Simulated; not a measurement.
**Question.** Al (fcc (Cu type), Fm-3m) is relaxed with DFT-PBEsol with PAW potentials. What lattice parameters of the conventional cell result?

**Answer.** a = 4.014 Å.

Measured, for comparison: a (Å) 4.018 [static lattice; 0 K; as given in Daniel Mejia-Rodriguez, S. B. Trickey, Physical review. B. (2018), arXiv:1807.09216] against 4.014. The calculation is for a static lattice.

The cell was relaxed with PBEsol under the symmetry of its start.

Potentials: the earlier of the program's two PAW sets. The files were generated under PBE; for other functionals the program regenerates the frozen cores, and for LDA and PBEsol the local potential too.
